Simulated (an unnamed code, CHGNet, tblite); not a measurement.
Ladder of methods for the elastic constant C44 of rock-salt PbTe

Reference value: 13.2 GPa (measured, temperature not stated, no zero-point or thermal correction; as tabulated in Oses et al. (2018), arXiv:1811.08464).

| level (code) | value (GPa) | cell (Å³/atom) | difference (%) |
|---|---|---|---|
| GFN1-xTB (tblite) | 5.14 | 30.47 | -61 |
| CHGNet 0.3.0 | 4.41 | 35.52 | -67 |
| LDA (unnamed code) | 15.8 | 32.46 | +19.7 |
| PBE (unnamed code) | 14.2 | 35.44 | +7.6 |
| PBE+SOC (unnamed code) | 13.2 | 35.33 | 0.0 |
| PBEsol+SOC (unnamed code) | 14.2 | 33.24 | +7.6 |
| r²SCAN (unnamed code) | 15.4 | 34.88 | +16.7 |
| B3LYP (VWN-RPA form) (unnamed code) | 15.6 | 36.98 | +18.2 |
| PBE0 (unnamed code) | 15.7 | 34.65 | +18.9 |

The reference's temperature isn't stated, so close values are not ranked against it. Off by more than 25 %, or 35 % on the side where a correction would as a rule narrow the miss (bounds picked here): CHGNet 0.3.0 (-67 %), GFN1-xTB (-61 %).

The measured value isn't corrected to a static lattice, so vibrations enter the comparison. A static lattice is as a rule stiffer than a warm one, by over a tenth in soft solids.  Density-functional levels without +SOC have no spin–orbit coupling. GFN1-xTB: the method was fitted mainly to molecules. GFN1-xTB: the run uses a supercell at the zone centre in place of a k mesh. PBE+SOC: the run uses Fermi–Dirac smearing of 0.05 eV, where the other unnamed-code runs keep fixed occupations. Each level is taken at its own relaxed cell. Cutoffs and k meshes differ between the levels. The unnamed code's density-functional and Hartree–Fock values are scalar-relativistic unless marked +SOC, with PAW data made under PBE.

Machine-learned potentials (CHGNet 0.3.0) are trained on DFT data: a solid inside that data is no test of them.

Differences are worked out from the printed values.
